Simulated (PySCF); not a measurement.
Someone meant to run PBE0/6-31G, IEF-PCM(water) in PySCF on CH₅N, charge -1, doublet, at the geometry of the source list (a state made from the parent by changing its charge; the spin is typed, not shown lowest) (in this run its highest filled SCF level lies above zero, so its values depend strongly on the basis, on diffuse functions most of all).

Input for PySCF:
```python
from pyscf import gto, scf, dft, solvent

mol = gto.M(
    atom='''
C    -0.562700    0.100500   -0.019300
N     0.846500   -0.098400   -0.294000
H    -1.136900   -0.602700   -0.622000
H    -0.835900    1.111100   -0.318200
H    -0.850600   -0.037300    1.035000
H     1.133900   -1.033100   -0.019200
H     1.405700    0.560000    0.237700
''',
    basis='6-31g',
    charge=-1,
    spin=1,
    verbose=4,
)

mf = dft.UKS(mol)
mf.xc = 'pbe0'
mf = mf.PCM()
mf.with_solvent.method = 'IEFPCM-SMD'
mf.with_solvent.eps = 78.3553
mf.kernel()
```

It wrote (shortened):

```
DIIS = <class 'pyscf.scf.diis.CDIIS'>
diis_start_cycle = 1
diis_space = 8
diis_damp = 0
SCF conv_tol = 1e-09
SCF conv_tol_grad = None
SCF max_cycles = 50
direct_scf = True
direct_scf_tol = 1e-13
number electrons alpha = 10  beta = 9
XC library pyscf.dft.libxc version 7.1.2
    S. Lehtola, C. Steigemann, M. J. T. Oliveira, and M. A. L. Marques,  SoftwareX 7, 1–5 (2018)
XC functionals = pbe0
    C. Adamo and V. Barone,  J. Chem. Phys. 110, 6158 (1999)
    M. Ernzerhof and G. E. Scuseria,  J. Chem. Phys. 110, 5029 (1999)
radial grids:
    Treutler-Ahlrichs [JCP 102, 346 (1995); DOI:10.1063/1.469408] (M4) radial grids

becke partition: Becke, JCP 88, 2547 (1988); DOI:10.1063/1.454033
pruning grids: <function nwchem_prune>
grids dens level: 3
symmetrized grids: False
atomic radii adjust function: <function treutler_atomic_radii_adjust>
small_rho_cutoff = 0
******** <class 'pyscf.solvent.pcm.PCM'> (In testing) ********

WARN: PCM is an experimental feature. It is still in testing.
Features and APIs may be changed in the future.

lebedev_order = 29 (302 grids per sphere)
eps = 78.3553
frozen = False
Set gradient conv threshold to 3.16228e-05
tot grids = 77064
Traceback (most recent call last):
  File "input.py", line 24, in <module>
  File "<string>", line 2, in kernel
  File "site-packages/pyscf/scf/hf.py", line 2099, in scf
  File "site-packages/pyscf/scf/hf.py", line 132, in kernel
  File "site-packages/pyscf/solvent/_attach_solvent.py", line 88, in get_veff
  File "site-packages/pyscf/solvent/ddcosmo.py", line 764, in kernel
  File "site-packages/pyscf/solvent/pcm.py", line 470, in _get_vind
  File "site-packages/pyscf/solvent/pcm.py", line 445, in build
RuntimeError: Unknown implicit solvent model: IEFPCM-SMD
```

Problem. Diagnose this run.

Solution. The model's name is misspelt. The program stops before any SCF cycle: `RuntimeError: Unknown implicit solvent model: IEFPCM-SMD`. Mend: 'IEF-PCM'.
```diff
 mf = mf.PCM()
-mf.with_solvent.method = 'IEFPCM-SMD'
+mf.with_solvent.method = 'IEF-PCM'
 mf.with_solvent.eps = 78.3553
```
The mended run converges to -95.64235 Eh.
